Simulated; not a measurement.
**BNH+ (triplet): one geometry, many settings**

What do other methods and options give for BNH+ (triplet) at this geometry, and how long do they take?

Program: an electronic-structure code, Gaussian basis. Level of theory: the settings change from run to run. These are calculated values, not measurements.

17 further runs of the same task are left out: 11 that didn't finish, 6 set aside as unsound or not needed.

## Step 1: The system

The geometry is a PBE0/def2-TZVP stationary point (not a proven minimum) of the parent state, kept for this charge and spin.

3 atoms, charge 1, spin multiplicity 3.

Atoms are counted from 1 here; the program's logs count them from 0.

Bond lengths: B1–N2 1.306 Å, B1–H3 1.174 Å. Angles: N2–B1–H3 180.0°.

## Step 2: MP2 on ROHF/def2-SVP

The input, in.yaml:

```yaml
crystal:
  periodic: [false, false, false]
  atoms:
    - {symbol: B, position_ang: [0.000000, 0.000000, 0.043923]}
    - {symbol: N, position_ang: [0.000000, 0.000000, -1.261739]}
    - {symbol: H, position_ang: [0.000000, 0.000000, 1.217815]}
basis:
  gaussian: {orbitals: def2-SVP}
total_charge: 1
magnetization: {spin_polarized: false, initial_magnetization: 2}
correlation: {method: mp2, electrons: all}
```

Command:

```sh
$ dft run in.yaml --threads 1 --pin off --events-out ev --progress --plain --max-ram 2393MiB
```

The log of the run:

```text
Functional definition: HF
  name "HF"
  cite "Fock, Z. Phys. 61, 126 (1930) doi:10.1007/BF01340294"
  parent pbe
  exchange = exact_x
  correlation = 0
337 factors; integrals over basis functions are off by at most 1.1e-3 eV
mean field evaluation 1: about -2154.4736 eV, gradient 1.8e1 eV
mean field evaluation 2: about -2154.4754 eV, gradient 1.8e1 eV
mean field evaluation 4: about -2155.4593 eV, gradient 2.3e0 eV
mean field evaluation 8: about -2155.4745 eV, gradient 1.5e-5 eV
mean field evaluation 16: about -2147.9855 eV, gradient 2.6e-2 eV
mean field evaluation 32: about -2155.4672 eV, gradient 6.1e-1 eV
mean field evaluation 64: about -2154.4240 eV, gradient 3.1e-3 eV
mean field -2155.47448506 eV, -79.2122262930 hartree, gradient 2.1e-6 eV, S^2 2.000000; 8 other end points of the search recorded, 0 dependent functions left out
mean field evaluation 96: about -2154.6195 eV, gradient 4.0e-1 eV
reference -2155.47448506 eV, -79.2122262930 hartree; 7, 5 occupied and 26, 28 virtual orbitals, 337 factors
second order -4.05795734 eV of doubles, -0.07600048 eV of singles
Total energy: -2159.60844289 eV, -79.3641464409 hartree
```

Run time: 0.42 s. Hardware: 1 thread of Arm Neoverse V1, shared host.

## Step 3: MP2 on ROHF/6-31++G**

in.yaml, as its differences from that of step 2:

```diff
@@ -7,3 +7,3 @@
 basis:
-  gaussian: {orbitals: def2-SVP}
+  gaussian: {orbitals: "6-31++G**"}
 total_charge: 1
```

The command is unchanged.

The log of the run:

```text
Functional definition: HF
  name "HF"
  cite "Fock, Z. Phys. 61, 126 (1930) doi:10.1007/BF01340294"
  parent pbe
  exchange = exact_x
  correlation = 0
397 factors; integrals over basis functions are off by at most 8.4e-4 eV
mean field evaluation 1: about -2156.2031 eV, gradient 2.2e1 eV
mean field evaluation 2: about -2156.2039 eV, gradient 2.2e1 eV
mean field evaluation 4: about -2157.4183 eV, gradient 2.7e0 eV
mean field evaluation 8: about -2157.4371 eV, gradient 4.8e-5 eV
mean field evaluation 16: about -2149.6401 eV, gradient 3.2e-2 eV
mean field evaluation 32: about -2156.2442 eV, gradient 2.1e-2 eV
mean field evaluation 64: about -2156.3382 eV, gradient 1.2e0 eV
mean field -2157.43712368 eV, -79.2843519317 hartree, gradient 2.3e-6 eV, S^2 2.000000; 8 other end points of the search recorded, 0 dependent functions left out
mean field evaluation 96: about -2156.4421 eV, gradient 2.2e-4 eV
reference -2157.43712368 eV, -79.2843519317 hartree; 7, 5 occupied and 37, 39 virtual orbitals, 397 factors
second order -4.26130742 eV of doubles, -0.07577298 eV of singles
Total energy: -2161.77420407 eV, -79.4437366965 hartree
```

It took 0.69 s on 1 thread of Arm Neoverse V1, shared host.

## Step 4: CISDT/6-31G

in.yaml, as its differences from that of step 3:

```diff
@@ -7,5 +7,6 @@
 basis:
-  gaussian: {orbitals: "6-31++G**"}
+  gaussian: {orbitals: 6-31G}
 total_charge: 1
 magnetization: {spin_polarized: false, initial_magnetization: 2}
-correlation: {method: mp2, electrons: all}
+correlation: {active_space: {ras: {orbitals: [3, 2, 13], electrons: 8, max_holes: 3, max_particles: 3}, fixed_orbitals: true}}
+output: {forces: true}
```

The command is unchanged.

The log of the run:

```text
Functional definition: HF
  name "HF"
  cite "Fock, Z. Phys. 61, 126 (1930) doi:10.1007/BF01340294"
  parent pbe
  exchange = exact_x
  correlation = 0
290 factors; integrals over basis functions are off by at most 2.0e-4 eV
mean field evaluation 1: about -2155.2114 eV, gradient 1.9e1 eV
mean field evaluation 2: about -2155.2141 eV, gradient 1.9e1 eV
mean field evaluation 4: about -2156.1850 eV, gradient 2.6e0 eV
mean field evaluation 8: about -2156.2031 eV, gradient 2.3e-5 eV
mean field evaluation 16: about -2148.7568 eV, gradient 6.4e-2 eV
mean field evaluation 32: about -2156.1916 eV, gradient 3.8e-1 eV
mean field evaluation 64: about -2155.3138 eV, gradient 2.0e0 eV
mean field -2156.20312049 eV, -79.2390031512 hartree, gradient 1.1e-6 eV, S^2 2.000000; 10 other end points of the search recorded, 0 dependent functions left out
reference -2156.20312049 eV, -79.2390031512 hartree; 7, 5 occupied and 13, 15 virtual orbitals, 290 factors
state -2159.11990132 eV, -79.3461928693 hartree
the calculation of the forces begins
Total energy: -2159.11990132 eV, -79.3461928693 hartree
Atom 0 at     0.000000     0.000000     0.043923 Å, force     0.000000    -0.000000     7.879388 eV/Å
Atom 1 at     0.000000     0.000000    -1.261739 Å, force    -0.000000    -0.000000    -7.983518 eV/Å
Atom 2 at     0.000000     0.000000     1.217815 Å, force     0.000000     0.000000     0.104129 eV/Å
Dipole moment:     0.000000    -0.000000     0.667873 e Å
```

Run time: 1.6 s. Hardware: 1 thread of Arm Neoverse V1, shared host.

From the report: 46,900 determinants.

## Step 5: BCCD/cc-pVDZ

The input, in.yaml:

```yaml
crystal:
  periodic: [false, false, false]
  atoms:
    - {symbol: B, position_ang: [0.000000, 0.000000, 0.043923]}
    - {symbol: N, position_ang: [0.000000, 0.000000, -1.261739]}
    - {symbol: H, position_ang: [0.000000, 0.000000, 1.217815]}
basis:
  gaussian: {orbitals: cc-pVDZ}
total_charge: 1
magnetization: {spin_polarized: true, initial_magnetization: 2}
hamiltonian: {xc: {name: PBE}}
correlation: {method: bccd, electrons: valence, diis_vectors: 2}
output: {forces: true}
```

Same command.

The log of the run:

```text
Functional definition: PBE
  name "PBE"
  cite "Perdew, Burke & Ernzerhof, Phys. Rev. Lett. 77, 3865 (1996) doi:10.1103/PhysRevLett.77.3865"
  parent pbe
  parameter kappa = 0.804
  parameter beta = 0.06672455060314922
  exchange = pbe_x(kappa = kappa, mu = beta*pi^2/3)
  correlation = pbe_c(beta = beta)
311 factors; integrals over basis functions are off by at most 1.4e-3 eV
mean field evaluation 1: about -2143.7766 eV, gradient 5.7e1 eV
mean field evaluation 2: about -2143.7736 eV, gradient 5.7e1 eV
mean field evaluation 4: about -2164.4745 eV, gradient 9.2e0 eV
mean field evaluation 8: about -2165.0072 eV, gradient 2.2e-1 eV
mean field evaluation 16: about -2165.0076 eV, gradient 8.2e-6 eV
mean field evaluation 32: about -2164.0825 eV, gradient 1.5e-2 eV
mean field evaluation 64: about -2165.0041 eV, gradient 2.4e-1 eV
mean field evaluation 96: about -2165.0076 eV, gradient 8.1e-6 eV
mean field -2165.00763601 eV, -79.5625631284 hartree, gradient 8.1e-6 eV, S^2 2.003277; 6 other end points of the search recorded, 0 dependent functions left out
2 core orbitals not correlated: weight in the atoms' cores, before any rotation towards them, 1.000 or more for the frozen orbitals, at most 0.000 for the correlated occupied ones
reference -2157.32674070 eV, -79.2802954323 hartree; 5, 3 occupied and 26, 28 virtual orbitals, 311 factors
second order -4.06425409 eV of doubles, -0.22057893 eV of singles
cycle   1  -4.74019270 eV  change   -4.6e-1 eV  update   4.8e-2
cycle   2  -4.87830887 eV  change   -1.4e-1 eV  update   1.5e-2
cycle   3  -4.91511665 eV  change   -3.7e-2 eV  update   5.9e-3
cycle   4  -4.91669309 eV  change   -1.6e-3 eV  update   1.8e-3
cycle   5  -4.91604987 eV  change    6.4e-4 eV  update   8.0e-4
cycle   6  -4.91567648 eV  change    3.7e-4 eV  update   2.5e-4
cycle   7  -4.91544985 eV  change    2.3e-4 eV  update   1.1e-4
cycle   8  -4.91540295 eV  change    4.7e-5 eV  update   4.3e-5
cycle   9  -4.91538284 eV  change    2.0e-5 eV  update   1.9e-5
cycle  10  -4.91537887 eV  change    4.0e-6 eV  update   9.3e-6
cycle  11  -4.91537732 eV  change    1.5e-6 eV  update   3.4e-6
cycle  12  -4.91537768 eV  change   -3.6e-7 eV  update   1.8e-6
cycle  13  -4.91537754 eV  change    1.4e-7 eV  update   8.2e-7
cycle  14  -4.91537769 eV  change   -1.5e-7 eV  update   4.1e-7
cycle  15  -4.91537762 eV  change    6.6e-8 eV  update   1.9e-7
the calculation of the forces begins
Total energy: -2162.24211833 eV, -79.4609322282 hartree
Atom 0 at     0.000000     0.000000     0.043923 Å, force    -0.000000     0.000000     6.400606 eV/Å
Atom 1 at     0.000000     0.000000    -1.261739 Å, force     0.000000     0.000000    -6.729661 eV/Å
Atom 2 at     0.000000     0.000000     1.217815 Å, force    -0.000000    -0.000000     0.329055 eV/Å
Dipole moment:     0.000000     0.000000     0.617734 e Å
```

Run time: 3.6 s. Hardware: 1 thread of Arm Neoverse V1, shared host.

From the report: ⟨S²⟩ of the determinant 2.003 (pure triplet: 2.00); correlation -4.9154 eV; largest double amplitude 0.04.

## Step 6: CCSD(T)/cc-pVDZ

in.yaml, as its differences from that of step 5:

```diff
@@ -10,4 +10,3 @@
 magnetization: {spin_polarized: true, initial_magnetization: 2}
-hamiltonian: {xc: {name: PBE}}
-correlation: {method: bccd, electrons: valence, diis_vectors: 2}
-output: {forces: true}
+hamiltonian: {xc: {name: PBE0}}
+correlation: {method: ccsd_t, electrons: valence, diis_vectors: 2}
```

Launched as before.

The log of the run:

```text
Functional definition: PBE0
  name "PBE0"
  cite "Adamo & Barone, J. Chem. Phys. 110, 6158 (1999) doi:10.1063/1.478522"
  cite "Perdew, Burke & Ernzerhof, Phys. Rev. Lett. 77, 3865 (1996) doi:10.1103/PhysRevLett.77.3865"
  parent pbe
  parameter a = 0.25
  parameter kappa = 0.804
  parameter beta = 0.06672455060314922
  exchange = (1 - a)*pbe_x(kappa = kappa, mu = beta*pi^2/3) + a*exact_x
  correlation = pbe_c(beta = beta)
311 factors; integrals over basis functions are off by at most 1.4e-3 eV
mean field evaluation 1: about -2162.7659 eV, gradient 2.4e1 eV
mean field evaluation 2: about -2162.7651 eV, gradient 2.4e1 eV
mean field evaluation 4: about -2165.4103 eV, gradient 2.1e0 eV
mean field evaluation 8: about -2165.4342 eV, gradient 4.2e-2 eV
mean field evaluation 16: about -2165.4343 eV, gradient 1.4e-6 eV
mean field -2165.43425039 eV, -79.5782409178 hartree, gradient 1.4e-6 eV, S^2 2.003507; 2 other end points of the search recorded, 0 dependent functions left out
2 core orbitals not correlated: weight in the atoms' cores, before any rotation towards them, 1.000 or more for the frozen orbitals, at most 0.000 for the correlated occupied ones
reference -2157.48605371 eV, -79.2861500774 hartree; 5, 3 occupied and 26, 28 virtual orbitals, 311 factors
second order -4.00183345 eV of doubles, -0.12186898 eV of singles
cycle   1  -4.59926970 eV  change   -4.8e-1 eV  update   4.7e-2
cycle   2  -4.75461569 eV  change   -1.6e-1 eV  update   1.5e-2
cycle   3  -4.77570347 eV  change   -2.1e-2 eV  update   5.3e-3
cycle   4  -4.77649233 eV  change   -7.9e-4 eV  update   1.9e-3
cycle   5  -4.77581863 eV  change    6.7e-4 eV  update   8.4e-4
cycle   6  -4.77534479 eV  change    4.7e-4 eV  update   2.7e-4
cycle   7  -4.77500587 eV  change    3.4e-4 eV  update   1.2e-4
cycle   8  -4.77493629 eV  change    7.0e-5 eV  update   5.0e-5
cycle   9  -4.77491567 eV  change    2.1e-5 eV  update   2.3e-5
cycle  10  -4.77491078 eV  change    4.9e-6 eV  update   1.1e-5
cycle  11  -4.77491077 eV  change    1.2e-8 eV  update   3.8e-6
perturbative correction -0.10432893 eV, -0.0038340176 hartree
Total energy: -2162.36529341 eV, -79.4654588291 hartree
```

It took 1 s on 1 thread of Arm Neoverse V1, shared host.

From the report: ⟨S²⟩ of the determinant 2.004 (pure triplet: 2.00); correlation -4.8792 eV; T1 0.011; largest double amplitude 0.04. The orbitals are Kohn-Sham ones, so correlation energy and T1 don't compare with those on Hartree-Fock orbitals.

## Step 7: NEVPT2(4,9)/6-31G

The input, in.yaml:

```yaml
crystal:
  periodic: [false, false, false]
  atoms:
    - {symbol: B, position_ang: [0.000000, 0.000000, 0.043923]}
    - {symbol: N, position_ang: [0.000000, 0.000000, -1.261739]}
    - {symbol: H, position_ang: [0.000000, 0.000000, 1.217815]}
basis:
  gaussian: {orbitals: 6-31G}
total_charge: 1
magnetization: {spin_polarized: false, initial_magnetization: 2}
correlation: {method: sc_nevpt2, electrons: all, active_space: {window: {electrons: 4, orbitals: 9}}}
```

Launched as before.

The log of the run:

```text
Functional definition: HF
  name "HF"
  cite "Fock, Z. Phys. 61, 126 (1930) doi:10.1007/BF01340294"
  parent pbe
  exchange = exact_x
  correlation = 0
290 factors; integrals over basis functions are off by at most 2.0e-4 eV
mean field evaluation 1: about -2155.2114 eV, gradient 1.9e1 eV
mean field evaluation 2: about -2155.2141 eV, gradient 1.9e1 eV
mean field evaluation 4: about -2156.1850 eV, gradient 2.6e0 eV
mean field evaluation 8: about -2156.2031 eV, gradient 2.3e-5 eV
mean field evaluation 16: about -2148.7568 eV, gradient 6.4e-2 eV
mean field evaluation 32: about -2156.1916 eV, gradient 3.8e-1 eV
mean field evaluation 64: about -2155.3138 eV, gradient 2.0e0 eV
mean field -2156.20312049 eV, -79.2390031512 hartree, gradient 1.1e-6 eV, S^2 2.000000; 10 other end points of the search recorded, 0 dependent functions left out
reference -2156.20312049 eV, -79.2390031512 hartree; 7, 5 occupied and 13, 15 virtual orbitals, 290 factors
state -2157.43967945 eV, -79.2844458548 hartree
state -2157.43967945 eV, -79.2844458548 hartree; corrected -2158.68993174 eV, -79.3303917788 hartree
state -2157.09254931 eV, -79.2716890572 hartree
state -2157.09254931 eV, -79.2716890572 hartree; corrected -2158.82657489 eV, -79.3354133221 hartree
state -2157.09254931 eV, -79.2716890572 hartree; corrected -2158.82657489 eV, -79.3354133221 hartree
the orbitals are reached from a further start. From the first start the search ends at -2157.43966663 eV, -79.2844453835 hartree
WARN: the results are in doubt because another end's mean lies 0.347 eV lower, and its corrected mean 0.137 eV higher
Total energy: -2158.82657489 eV, -79.3354133221 hartree
In doubt: another end's mean lies 0.347 eV lower, and its corrected mean 0.137 eV higher
```

Run time: 6.5 s. Hardware: 1 thread of Arm Neoverse V1, shared host.

From the report: 324 determinants; active occupations 1.97, 0.99, 0.99, 0.02, 0.01, 0.01, 0.00, 0.00, 0.00. Mind the lines of doubt at the end of the log.

## Step 8: NEVPT2(2,5)/cc-pVDZ

The input, in.yaml:

```yaml
crystal:
  periodic: [false, false, false]
  atoms:
    - {symbol: B, position_ang: [0.000000, 0.000000, 0.043923]}
    - {symbol: N, position_ang: [0.000000, 0.000000, -1.261739]}
    - {symbol: H, position_ang: [0.000000, 0.000000, 1.217815]}
basis:
  gaussian: {orbitals: cc-pVDZ}
total_charge: 1
magnetization: {spin_polarized: false, initial_magnetization: 2}
hamiltonian: {pseudopotentials: {relativity: none}}
correlation: {method: sc_nevpt2, electrons: valence, active_space: {window: {electrons: 2, orbitals: 5}}}
```

Same command.

The log of the run:

```text
Functional definition: HF
  name "HF"
  cite "Fock, Z. Phys. 61, 126 (1930) doi:10.1007/BF01340294"
  parent pbe
  exchange = exact_x
  correlation = 0
311 factors; integrals over basis functions are off by at most 1.4e-3 eV
mean field evaluation 1: about -2156.5629 eV, gradient 1.8e1 eV
mean field evaluation 2: about -2156.5640 eV, gradient 1.8e1 eV
mean field evaluation 4: about -2157.5550 eV, gradient 2.3e0 eV
mean field evaluation 8: about -2157.5700 eV, gradient 2.1e-4 eV
mean field evaluation 16: about -2149.7608 eV, gradient 1.7e-2 eV
mean field evaluation 32: about -2157.5647 eV, gradient 4.5e-1 eV
mean field evaluation 64: about -2156.0056 eV, gradient 4.9e0 eV
mean field -2157.57003926 eV, -79.2892364895 hartree, gradient 1.1e-6 eV, S^2 2.000000; 8 other end points of the search recorded, 0 dependent functions left out
reference -2157.57003926 eV, -79.2892364895 hartree; 7, 5 occupied and 26, 28 virtual orbitals, 311 factors
state -2157.78985977 eV, -79.2973147441 hartree
state -2157.78985977 eV, -79.2973147441 hartree; corrected -2161.57832900 eV, -79.4365384205 hartree
WARN: 1 active orbitals are nearly empty or full. The corrections depend on them more than the energy does, and are more stable in an active space without them
Total energy: -2161.57832900 eV, -79.4365384205 hartree
```

Wall time 0.75 s (1 thread of Arm Neoverse V1, shared host).

From the report: 8 determinants; active occupations 0.99, 0.99, 0.01, 0.01, 0.00. The report marks this result as in doubt.

## Step 9: NEVPT2(4,4)/def2-SVP

The input, in.yaml:

```yaml
crystal:
  periodic: [false, false, false]
  atoms:
    - {symbol: B, position_ang: [0.000000, 0.000000, 0.043923]}
    - {symbol: N, position_ang: [0.000000, 0.000000, -1.261739]}
    - {symbol: H, position_ang: [0.000000, 0.000000, 1.217815]}
basis:
  gaussian: {orbitals: def2-SVP}
total_charge: 1
magnetization: {spin_polarized: false, initial_magnetization: 2}
correlation: {method: sc_nevpt2, electrons: outside_noble_gas, active_space: {window: {electrons: 4, orbitals: 4}}}
```

The command is unchanged.

The log of the run:

```text
Functional definition: HF
  name "HF"
  cite "Fock, Z. Phys. 61, 126 (1930) doi:10.1007/BF01340294"
  parent pbe
  exchange = exact_x
  correlation = 0
337 factors; integrals over basis functions are off by at most 1.1e-3 eV
mean field evaluation 1: about -2154.4736 eV, gradient 1.8e1 eV
mean field evaluation 2: about -2154.4754 eV, gradient 1.8e1 eV
mean field evaluation 4: about -2155.4593 eV, gradient 2.3e0 eV
mean field evaluation 8: about -2155.4745 eV, gradient 1.5e-5 eV
mean field evaluation 16: about -2147.9855 eV, gradient 2.6e-2 eV
mean field evaluation 32: about -2155.4672 eV, gradient 6.1e-1 eV
mean field evaluation 64: about -2154.4240 eV, gradient 3.1e-3 eV
mean field -2155.47448506 eV, -79.2122262930 hartree, gradient 2.1e-6 eV, S^2 2.000000; 8 other end points of the search recorded, 0 dependent functions left out
reference -2155.47448506 eV, -79.2122262930 hartree; 7, 5 occupied and 26, 28 virtual orbitals, 337 factors
state -2155.84400626 eV, -79.2258059466 hartree
state -2155.84400626 eV, -79.2258059466 hartree; corrected -2159.42826900 eV, -79.3575251725 hartree
Total energy: -2159.42826900 eV, -79.3575251725 hartree
```

It took 0.69 s on 1 thread of Arm Neoverse V1, shared host.

From the report: 10 determinants; active occupations 1.98, 1.00, 1.00, 0.02.

## Step 10: NEVPT2(4,7)/6-31G*

The input, in.yaml:

```yaml
crystal:
  periodic: [false, false, false]
  atoms:
    - {symbol: B, position_ang: [0.000000, 0.000000, 0.043923]}
    - {symbol: N, position_ang: [0.000000, 0.000000, -1.261739]}
    - {symbol: H, position_ang: [0.000000, 0.000000, 1.217815]}
basis:
  gaussian: {orbitals: "6-31G*", point_charges: [{charge: -1.00, position_ang: [2.791, -0.261, 0.054]}]}
total_charge: 1
magnetization: {spin_polarized: false, initial_magnetization: 2}
correlation: {method: sc_nevpt2, electrons: valence, active_space: {window: {electrons: 4, orbitals: 7}}}
```

Launched as before.

The log of the run:

```text
Functional definition: HF
  name "HF"
  cite "Fock, Z. Phys. 61, 126 (1930) doi:10.1007/BF01340294"
  parent pbe
  exchange = exact_x
  correlation = 0
311 factors; integrals over basis functions are off by at most 6.7e-4 eV
mean field evaluation 1: about -2161.5310 eV, gradient 2.1e1 eV
mean field evaluation 2: about -2161.5313 eV, gradient 2.1e1 eV
mean field evaluation 4: about -2162.6901 eV, gradient 2.6e0 eV
mean field evaluation 8: about -2162.7088 eV, gradient 2.1e-3 eV
mean field evaluation 16: about -2162.5572 eV, gradient 3.1e0 eV
mean field evaluation 32: about -2162.7042 eV, gradient 4.0e-1 eV
mean field -2162.70884689 eV, -79.4780841865 hartree, gradient 3.1e-6 eV, S^2 2.000000; 7 other end points of the search recorded, 0 dependent functions left out
reference -2162.70884689 eV, -79.4780841865 hartree; 7, 5 occupied and 25, 27 virtual orbitals, 311 factors
state -2163.97194371 eV, -79.5245021384 hartree
state -2163.97194371 eV, -79.5245021384 hartree; corrected -2166.72413762 eV, -79.6256433991 hartree
state -2163.51137501 eV, -79.5075765511 hartree
state -2163.51137501 eV, -79.5075765511 hartree; corrected -2166.70539910 eV, -79.6249547713 hartree
state -2163.97194371 eV, -79.5245021384 hartree; corrected -2166.72413762 eV, -79.6256433991 hartree
the orbitals are reached from a further start. From the first start the search ends at -2163.51120754 eV, -79.5075703965 hartree
Total energy: -2166.72413762 eV, -79.6256433991 hartree
```

It took 1.3 s on 1 thread of Arm Neoverse V1, shared host.

From the report: 441 determinants; active occupations 1.97, 1.00, 1.00, 0.01, 0.01, 0.01, 0.00.

## Step 11: The runs in one table

Where basis and cores are those of an earlier FCI/6-31G run (-2159.2126 eV), and the state is the same kind, the miss against it is given. † marks a result that the program doubts.

| level | correlated | functions | energy (eV) | from FCI (meV) | time |
| --- | --- | --- | --- | --- | --- |
| MP2 on ROHF/def2-SVP | all | 33 | -2159.6084 |  | 0.42 s |
| MP2 on ROHF/6-31++G** | all | 44 | -2161.7742 |  | 0.69 s |
| CISDT/6-31G | outside noble gas | 20 | -2159.1199 | 92.7 | 1.6 s |
| BCCD/cc-pVDZ (on PBE orbitals) | valence | 33 | -2162.2421 |  | 3.6 s |
| CCSD(T)/cc-pVDZ (on PBE0 orbitals) | valence | 33 | -2162.3653 |  | 1 s |
| NEVPT2(4,9)/6-31G † | all | 20 | -2158.8266 |  | 6.5 s |
| NEVPT2(2,5)/cc-pVDZ † | valence | 33 | -2161.5783 |  | 0.75 s |
| NEVPT2(4,4)/def2-SVP | outside noble gas | 33 | -2159.4283 |  | 0.69 s |
| NEVPT2(4,7)/6-31G* (beside a point charge) | valence | 32 | -2166.7241 |  | 1.3 s |

## Step 12: What came out

```
quantity                         value
    runs                             9
quickest  MP2 on ROHF/def2-SVP, 0.42 s
 slowest    NEVPT2(4,9)/6-31G †, 6.5 s
```

In words: Total energies in different bases, with other cores or another treatment of relativity can't be set against each other. NEVPT2(4,9)/6-31G † took 16 times as long as MP2 on ROHF/def2-SVP; the jobs differ in more than the method.
